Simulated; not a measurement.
Task: AlNi (CsCl type, Pm-3m) is relaxed with r²SCAN (plane waves, PAW). What lattice parameters of the conventional cell result?

Result: a = 2.864 Å.

Measured, for comparison: a (Å) 2.882 [static lattice; 0 K; as given in H. Levämäki, M. P. J. Punkkinen, K. Kokko et al., Physical Review B (2014), arXiv:1402.3671] against 2.864. The calculation is for a static lattice.

The cell was relaxed with r²SCAN under the symmetry of its start. The workflow began spin-polarised and lost its moments.

Potentials: the earlier of the program's two PAW sets. The files were generated under PBE; for other functionals the program regenerates the frozen cores, and for LDA and PBEsol the local potential too.
